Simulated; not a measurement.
In the unnamed program at the r²SCAN level (PAW), IrO₂ in the rutile structure (P4_2/mnm) relaxes to a = 4.487 Å, c = 3.162 Å. Ir has 6 nearest neighbours from 1.96 Å (octahedral); O has 3 nearest neighbours from 1.96 Å (trigonal planar). Its formation energy from the elements is -0.92 eV/atom, with no fitted shifts.

Electronic character: metallic (no gap). Gap from r²SCAN with spin–orbit coupling: none (metallic).

An equation-of-state fit gives a bulk modulus of 290 GPa. The highest mode at Γ lies at 93.3 meV. Bader charges are Ir +1.85, O -0.93 e.

Measured, for comparison: a (Å) 4.505 [room temperature; as given in Zenji Hiroi, Progress in Solid State Chemistry (2015), arXiv:1503.02262] against 4.487; c (Å) 3.159 [room temperature; as given in Zenji Hiroi, Progress in Solid State Chemistry (2015), arXiv:1503.02262] against 3.162; ΔH_f (eV/atom) -0.84 [room temperature; 298 K; sources disagree; as given in arXiv:1811.08952] against -0.92. The calculation is for a static lattice.

The cell was relaxed with r²SCAN under the symmetry of its start. The run is not spin-polarised. The references are the lowest solids computed at this level, not always the standard phases (solids in place of the gases). Spin–orbit coupling is left out wherever it is not named.

Potentials: the earlier of the program's two PAW sets. The files were generated under PBE; for other functionals the program regenerates the frozen cores, and for LDA and PBEsol the local potential too.
